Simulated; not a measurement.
# BPN (doublet): from Hartree-Fock to the top rungs at distance B1–N2 = 4.509 Å, cc-pVDZ, part 2 of 2

Gaussian basis; cc-pVDZ, core rule «outside noble gas», up to 7 orbitals frozen.

### Step 7. CCSDT(Q) on ROHF

in.yaml reads:

```yaml
crystal:
  periodic: [false, false, false]
  atoms:
    - {symbol: B, position_ang: [0.000000, -0.425171, 3.480174]}
    - {symbol: N, position_ang: [0.000000, 0.287237, -0.972191]}
    - {symbol: P, position_ang: [0.000000, 0.137935, -2.507983]}
basis:
  gaussian: {orbitals: cc-pVDZ}
magnetization: {spin_polarized: false, initial_magnetization: 1}
correlation: {method: ccsdt_q, electrons: outside_noble_gas}
```

Command:

```
$ dft run in.yaml --threads 1 --pin off --events-out ev --progress --plain --max-ram 2393MiB
```

What it wrote (excerpt; [...] marks lines left out):

```text
Functional definition: HF
  name "HF"
  cite "Fock, Z. Phys. 61, 126 (1930) doi:10.1007/BF01340294"
  parent pbe
[...]
807 factors; integrals over basis functions are off by at most 1.7e-7 eV
[...]
mean field -11419.60171617 eV, -419.6626225853 hartree, gradient 3.8e-10 eV, S^2 0.750000; 12 other end points of the search recorded, 0 dependent functions left out
[...]
determinant -11419.60171617 eV, -419.6626225853 hartree, with singles and doubles -11429.45465769 eV, -420.0247115073 hartree
determinant -11419.60153102 eV, -419.6626157810 hartree, with singles and doubles -11429.45448634 eV, -420.0247052105 hartree
determinant -11419.55831887 eV, -419.6610277638 hartree, with singles and doubles -11429.41687684 eV, -420.0233230867 hartree
determinant -11419.60171617 eV, -419.6626225853 hartree, with singles and doubles -11429.45416357 eV, -420.0246933487 hartree
determinant -11419.60153102 eV, -419.6626157810 hartree, with singles and doubles -11429.45399276 eV, -420.0246870718 hartree
determinant -11419.55831887 eV, -419.6610277638 hartree, with singles and doubles -11429.41638093 eV, -420.0233048627 hartree
[...]
unrestricted determinant -11420.29183111 eV, -419.6879838414 hartree, S^2 1.7020
7 core orbitals not correlated: weight in the atoms' cores, before any rotation towards them, 1.000 or more for the frozen orbitals, at most 0.000 for the correlated occupied ones
reference -11419.60171617 eV, -419.6626225853 hartree; 7, 6 occupied and 32, 33 virtual orbitals, 807 factors
second order -9.23706549 eV of doubles, -0.05991782 eV of singles
cycle   1  -8.99751337 eV  change    3.0e-1 eV  update   1.6e-1
[...]
cycle  33  -10.35218379 eV  change    6.1e-8 eV  update   1.1e-6
perturbative correction -0.08168503 eV, -0.0030018695 hartree
Total energy: -11430.03558499 eV, -420.0460601920 hartree
```

Wall time 2 min (1 thread of Arm Neoverse N1, shared host); peak memory 0.62 GiB.

From the report: correlation -10.4339 eV; T1 0.020; largest double amplitude 0.15.

### Step 8. CCSDT(Q) on UHF

Edit in.yaml of step 7 so:

```diff
@@ -8,3 +8,3 @@
   gaussian: {orbitals: cc-pVDZ}
-magnetization: {spin_polarized: false, initial_magnetization: 1}
+magnetization: {spin_polarized: true, initial_magnetization: 1}
 correlation: {method: ccsdt_q, electrons: outside_noble_gas}
```

Same command.

What it wrote (excerpt; [...] marks lines left out):

```text
Functional definition: HF
  name "HF"
  cite "Fock, Z. Phys. 61, 126 (1930) doi:10.1007/BF01340294"
  parent pbe
[...]
807 factors; integrals over basis functions are off by at most 1.7e-7 eV
[...]
mean field -11420.29183111 eV, -419.6879838414 hartree, gradient 1.3e-7 eV, S^2 1.701977; 46 other end points of the search recorded, 0 dependent functions left out
determinant -11420.29183111 eV, -419.6879838414 hartree, with singles and doubles -11429.40541746 eV, -420.0229019623 hartree
determinant -11420.29174456 eV, -419.6879806610 hartree, with singles and doubles -11429.40542121 eV, -420.0229021002 hartree
determinant -11420.29162751 eV, -419.6879763594 hartree, with singles and doubles -11429.40524849 eV, -420.0228957528 hartree
determinant -11420.29154695 eV, -419.6879733988 hartree, with singles and doubles -11429.40525245 eV, -420.0228958983 hartree
[...]
determinant -11420.25249516 eV, -419.6865382718 hartree, with singles and doubles -11429.38607710 eV, -420.0221912173 hartree
determinant -11419.69323828 eV, -419.6659859607 hartree, with singles and doubles -11429.45647838 eV, -420.0247784167 hartree
determinant -11419.65037215 eV, -419.6644106594 hartree, with singles and doubles -11429.41890408 eV, -420.0233975864 hartree
7 core orbitals not correlated: weight in the atoms' cores, before any rotation towards them, 1.000 or more for the frozen orbitals, at most 0.000 for the correlated occupied ones
reference -11419.69323827 eV, -419.6659859603 hartree; 7, 6 occupied and 32, 33 virtual orbitals, 807 factors
second order -9.20991914 eV of doubles, -0.00000000 eV of singles
cycle   1  -8.89763722 eV  change    3.1e-1 eV  update   1.6e-1
[...]
cycle  23  -10.26075991 eV  change   -1.3e-7 eV  update   4.3e-7
perturbative correction -0.08446567 eV, -0.0031040561 hartree
Total energy: -11430.03846384 eV, -420.0461659879 hartree
```

Run time: 2.7 min. Hardware: 1 thread of Arm Neoverse N1, shared host; peak memory 0.48 GiB.

From the report: ⟨S²⟩ of the determinant 0.758 (pure doublet: 0.75); correlation -10.3452 eV; T1 0.018; largest double amplitude 0.16.

### Step 9. CASSCF and MRCISD+Q, 3 electrons in 3 orbitals

Edit in.yaml of step 8 so:

```diff
@@ -8,3 +8,3 @@
   gaussian: {orbitals: cc-pVDZ}
-magnetization: {spin_polarized: true, initial_magnetization: 1}
-correlation: {method: ccsdt_q, electrons: outside_noble_gas}
+magnetization: {spin_polarized: false, initial_magnetization: 1}
+correlation: {method: fic_mrcisd_q, electrons: outside_noble_gas, active_space: {window: {electrons: 3, orbitals: 3}}}
```

Launched as before.

What it wrote (excerpt; [...] marks lines left out):

```text
Functional definition: HF
  name "HF"
  cite "Fock, Z. Phys. 61, 126 (1930) doi:10.1007/BF01340294"
  parent pbe
[...]
463 factors; integrals over basis functions are off by at most 7.3e-4 eV
[...]
mean field -11419.60163723 eV, -419.6626196842 hartree, gradient 1.7e-6 eV, S^2 0.750000; 11 other end points of the search recorded, 0 dependent functions left out
reference -11419.60163723 eV, -419.6626196842 hartree; 14, 13 occupied and 32, 33 virtual orbitals, 463 factors
state -11420.58332479 eV, -419.6986960367 hartree
contracted CI cycle   1: correlation 0.00000000 eV, 0.0000000000 hartree, residual 2.33e1 eV
contracted CI cycle   2: correlation -7.38238509 eV, -0.2712976482 hartree, residual 5.31e0 eV
contracted CI cycle   3: correlation -7.85452463 eV, -0.2886484563 hartree, residual 1.42e0 eV
contracted CI cycle   4: correlation -7.89070655 eV, -0.2899781172 hartree, residual 4.31e-1 eV
contracted CI cycle   5: correlation -7.89407810 eV, -0.2901020194 hartree, residual 1.24e-1 eV
contracted CI cycle   6: correlation -7.89435934 eV, -0.2901123547 hartree, residual 3.47e-2 eV
contracted CI cycle   7: correlation -7.89438287 eV, -0.2901132196 hartree, residual 1.31e-2 eV
contracted CI cycle   8: correlation -7.89438678 eV, -0.2901133632 hartree, residual 5.27e-3 eV
contracted CI cycle   9: correlation -7.89438737 eV, -0.2901133847 hartree, residual 1.81e-3 eV
contracted CI cycle  10: correlation -7.89438743 eV, -0.2901133872 hartree, residual 6.30e-4 eV
state -11420.58332479 eV, -419.6986960367 hartree; corrected -11429.71638454 eV, -420.0343297918 hartree
Total energy: -11429.71638454 eV, -420.0343297918 hartree
```

Run time: 15 s. Hardware: 1 thread of Arm Neoverse N1, shared host.

From the report: 9 determinants; active occupations 1.87, 1.00, 0.13.

### Step 10. CASSCF and NEVPT2, 3 electrons in 3 orbitals

Edit in.yaml of step 9 so:

```diff
@@ -9,2 +9,2 @@
 magnetization: {spin_polarized: false, initial_magnetization: 1}
-correlation: {method: fic_mrcisd_q, electrons: outside_noble_gas, active_space: {window: {electrons: 3, orbitals: 3}}}
+correlation: {method: sc_nevpt2, electrons: outside_noble_gas, active_space: {window: {electrons: 3, orbitals: 3}}}
```

The command is unchanged.

What it wrote (excerpt; [...] marks lines left out):

```text
Functional definition: HF
  name "HF"
  cite "Fock, Z. Phys. 61, 126 (1930) doi:10.1007/BF01340294"
  parent pbe
[...]
463 factors; integrals over basis functions are off by at most 7.3e-4 eV
[...]
mean field -11419.60163723 eV, -419.6626196842 hartree, gradient 1.7e-6 eV, S^2 0.750000; 11 other end points of the search recorded, 0 dependent functions left out
reference -11419.60163723 eV, -419.6626196842 hartree; 14, 13 occupied and 32, 33 virtual orbitals, 463 factors
state -11420.58332479 eV, -419.6986960367 hartree
state -11420.58332479 eV, -419.6986960367 hartree; corrected -11428.67981071 eV, -419.9962364062 hartree
Total energy: -11428.67981071 eV, -419.9962364062 hartree
```

Run time: 14 s. Hardware: 1 thread of Arm Neoverse N1, shared host.

From the report: 9 determinants; active occupations 1.87, 1.00, 0.13.

### Step 11. CASSCF and NEVPT2, 9 electrons in 10 orbitals

Edit in.yaml of step 10 so:

```diff
@@ -9,2 +9,2 @@
 magnetization: {spin_polarized: false, initial_magnetization: 1}
-correlation: {method: sc_nevpt2, electrons: outside_noble_gas, active_space: {window: {electrons: 3, orbitals: 3}}}
+correlation: {method: sc_nevpt2, electrons: outside_noble_gas, active_space: {window: {electrons: 9, orbitals: 10}, shells: [{species: B, l: s, shell: 2}, {species: B, l: p, shell: 2}, {species: "N", l: p, shell: 2}, {species: P, l: p, shell: 3}]}}
```

Launched as before.

What it wrote (excerpt; [...] marks lines left out):

```text
Functional definition: HF
  name "HF"
  cite "Fock, Z. Phys. 61, 126 (1930) doi:10.1007/BF01340294"
  parent pbe
[...]
807 factors; integrals over basis functions are off by at most 1.7e-7 eV
[...]
mean field -11419.60171617 eV, -419.6626225853 hartree, gradient 2.7e-6 eV, S^2 0.750000; 11 other end points of the search recorded, 0 dependent functions left out
reference -11419.60171617 eV, -419.6626225853 hartree; 14, 13 occupied and 32, 33 virtual orbitals, 807 factors
state -11424.22243326 eV, -419.8324308064 hartree
state -11424.22243326 eV, -419.8324308064 hartree; corrected -11428.78853598 eV, -420.0002319861 hartree
Total energy: -11428.78853598 eV, -420.0002319861 hartree
Checks for a lower state left out: starts, orbital_swaps
```

It took 21 s on 1 thread of Arm Neoverse N1, shared host.

From the report: 26,460 determinants; active occupations 1.97, 1.91, 1.91, 1.89, 1.00, 0.09, 0.09, 0.05, 0.05, 0.03.

### Step 12. Natural occupations

Natural occupations of the CASSCF valence state about the gap (report; correlated orbitals 1 to 10): 1.969, 1.906, 1.906, 1.891, 1.000, 0.094, 0.094, 0.055, 0.054, 0.032. The count of effectively unpaired electrons, Σ n²(2 − n)², is 1.20; a single determinant of this spin has 1.

### Step 13. Misses and costs

No level here is safe as a reference; RCCSDT(Q) serves as a yardstick only. Rows without a time come out of other runs: HF, MP2 and CCSD of CCSD(T), CCSDT of CCSDT(Q), CASSCF and MRCISD of the multireference runs. The times of RCCSD(T), UCCSD(T) include forces.

Differences are taken before rounding.

```tsv
method	energy from the lowest RHF (meV)	from RCCSDT(Q) (meV)	time
RHF	0.0	+10433.9	
RMP2	-9297.0	+1137.0	
UMP2	-9301.4	+1132.5	
CISD	-8585.9	+1848.1	9 s
RCCSD	-9852.5	+581.5	
UCCSD	-9854.8	+579.2	
RCCSD(T)	-10348.5	+85.4	37 s
UCCSD(T)	-10348.9	+85.1	69 s
BCCD(T)	-10349.9	+84.1	25 s
RCCSDT	-10352.3	+81.7	
UCCSDT	-10352.4	+81.6	
RCCSDT(Q)	-10433.9	0	2 min
UCCSDT(Q)	-10436.8	-2.9	2.7 min
CASSCF pair	-981.7	+9452.3	
NEVPT2 pair	-9078.2	+1355.8	14 s
MRCISD pair	-8876.1	+1557.9	
MRCISD+Q pair	-10114.7	+319.2	15 s
CASSCF valence	-4620.8	+5813.2	
NEVPT2 valence	-9186.9	+1247.0	21 s
```

Among the levels timed on like hardware and quicker than the yardstick, those that no quicker one beats, quickest first: CISD (9 s, +1848.1 meV); NEVPT2 pair (14 s, +1355.8 meV); MRCISD+Q pair (15 s, +319.2 meV); BCCD(T) (25 s, +84.1 meV).

Left out of the table: UHF (another determinant or state than the rows shown).

### Step 14. Results

What follows sums up all 2 parts.

| quantity | value |
| --- | --- |
| RCCSDT(Q) below the RHF energy | -10.4339 eV |
| RMP2 from RCCSDT(Q) | +1137.0 meV |
| UMP2 from RCCSDT(Q) | +1132.5 meV |
| RCCSD from RCCSDT(Q) | +581.5 meV |
| RCCSD(T) from RCCSDT(Q) | +85.4 meV |
| UCCSD(T) from RCCSDT(Q) | +85.1 meV |
| UCCSDT(Q) from RCCSDT(Q) | -2.9 meV |
| NEVPT2 pair from RCCSDT(Q) | +1355.8 meV |
| MRCISD+Q pair from RCCSDT(Q) | +319.2 meV |
| NEVPT2 valence from RCCSDT(Q) | +1247.0 meV |
| T1 diagnostic | 0.020 |
| effectively unpaired electrons | 1.20 |

**Reading.** RCCSD(T) lands +85.4 meV from the yardstick (0.8 % of the correlation energy). The occupations show some static correlation. Coupled cluster took another determinant than the lowest Hartree-Fock one. Warnings: spin contamination; coupled cluster took another determinant than the lowest.
